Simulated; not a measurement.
One crystal and one scan (energy against volume) at two levels, PBE (plane waves to 420 eV, PAW, scalar-relativistic) and PBEsol (plane waves to 420 eV, PAW, scalar-relativistic), each from its own relaxed cell and on its own mesh. The cell shown is that of PBE.

MgO (rock salt)

```
MgO
1.0
    0.00000     2.12693     2.12693
    2.12693     0.00000     2.12693
    2.12693     2.12693     0.00000
Mg O
1 1
Cartesian
  2.12693   2.12693   2.12693
  0.00000   0.00000   0.00000
```

This relaxed cell (volume V₀) is scaled evenly in all directions, its shape held. Symmetry pins the atoms to their sites.

E stands for the smeared free energy. MgO was relaxed with its symmetry unable to fall. The relaxation began in P3_121 under PBE and in Pnma under PBEsol, and both ended in rock salt (Fm-3m). Percentages come from the unrounded values.

Results of PBE:

| Quantity | Result |
|---|---|
| Lattice constant a (Å) | 4.254 |
| Bulk modulus B₀ (third-order Birch-Murnaghan fit) (GPa) | 149.0 |

Question: What does PBEsol give for the same quantities?

Answer: 
```
quantity                                                 PBEsol     PBE − PBEsol
-------------------------------------------------------  ------  ---------------
Lattice constant a (Å)                                    4.214  +0.040 (+0.9 %)
Bulk modulus B₀ (third-order Birch-Murnaghan fit) (GPa)   157.4    -8.4 (-5.3 %)
```

PBE gives the higher value for: lattice constant a. PBE gives the lower value for: bulk modulus B₀. For the lattice constant a the reference is 4.189 Å (measured, corrected to the static lattice; as given in Daniel Mejia-Rodriguez, S. B. Trickey, Physical Review B (2018), arXiv:1807.09216): PBEsol lies nearer. For the bulk modulus B₀ the reference is 169.8 GPa (measured, corrected to the static lattice; as given in Daniel Mejia-Rodriguez, S. B. Trickey, Physical Review B (2018), arXiv:1807.09216): both lie below it, PBEsol nearer. 

(A scan under strain: stresses follow from slopes of the energy per volume, elastic moduli from its curvatures.)
